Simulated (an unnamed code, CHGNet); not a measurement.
**Ladder of methods for the lattice constant a of rock-salt ScN**

Reference value: 4.501 Å (measured, room temperature, not corrected to a static lattice, our sources range from 4.500 to 4.520; as tabulated in Ekuma et al. (2012), arXiv:1206.4277).

### Question
What do CHGNet 0.3.0, LDA, PBE, PBEsol, revPBE, PBEsol-D3(BJ), r²SCAN-D4, HSE06, LC-ωPBE, r²SCAN0, r²SCANh, Hartree–Fock give, and how far is each from the reference?

### Answer

```tsv
level (code)	value (Å)	difference (%)
CHGNet 0.3.0	4.523	+0.49
LDA (unnamed code)	4.428	-1.62
PBE (unnamed code)	4.511	+0.22
PBEsol (unnamed code)	4.466	-0.78
revPBE (unnamed code)	4.536	+0.78
PBEsol-D3(BJ) (unnamed code)	4.431	-1.56
r²SCAN-D4 (unnamed code)	4.484	-0.38
HSE06 (unnamed code)	4.489	-0.27
LC-ωPBE (unnamed code)	4.479	-0.49
r²SCAN0 (unnamed code)	4.485	-0.36
r²SCANh (unnamed code)	4.493	-0.18
Hartree–Fock (unnamed code)	4.562	+1.36
```

The reference is not for a static lattice or low temperature, so close values are not ranked against it. Off by more than 1.25 %, or 1.75 % on the side where a correction would as a rule narrow the miss (bounds picked here): Hartree–Fock (+1.36 %).

The measured value isn't corrected to a static lattice, so vibrations enter the comparison. A static lattice is as a rule a little smaller than the measured one.  Cutoffs and k meshes differ between the levels. The unnamed code's density-functional and Hartree–Fock values are scalar-relativistic unless marked +SOC, with PAW data made under PBE.

Machine-learned potentials (CHGNet 0.3.0) are trained on DFT data: a solid inside that data is no test of them.

Differences are worked out from the printed values.

The unnamed code is a program for electronic structure.
